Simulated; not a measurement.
CoS₂ in space group Pa-3 (No. 205; Co on 4a, S on 8c), the unnamed program at the PBEsol level (PAW), all energies at zero smearing, with the estimated change up to a 700 eV cutoff added, with one set of potentials and settings (totals compare only within such a set). Cell of 12 atoms (4 Co, 8 S): -27457.324 eV.

| element | reference phase | E (eV/atom) |
|---|---|---|
| Co | P6_3/mmc, 2 atoms in the cell, spin-polarised | -5092.9959 |
| S | Fddd, 32 atoms in the cell | -884.8920 |

Formation energy per atom, worked out: (-27457.324 − 4×(-5092.9959) − 8×(-884.8920))/12 = -0.517 eV/atom (-50 kJ per mol of atoms), at 0 K, without zero-point energy or fitted corrections.

Measured, for comparison: ΔH_f (eV/atom) -0.53 [room temperature; 298 K; as given in Amanda Wang, Ryan Kingsbury, Matthew McDermott et al., Scientific Reports (2021), doi:10.1038/s41598-021-94550-5] against -0.52. The calculation is for a static lattice.

The workflow started from an entry of the Crystallography Open Database (COD, 295 K). Its standing as an ambient phase is unchecked. The PBEsol relaxation kept the symmetry of its start; whether a distortion lowers the energy is not shown. Magnetic state: ferromagnetic, chosen from 2 collinear starts compared on coarse meshes (ties went to the first, and starts can fall back to one state), not a proven ground state. No Hubbard U is applied. The references are the lowest solids computed at this level, not always the standard phases.

Potentials: the later of the program's two PAW sets.
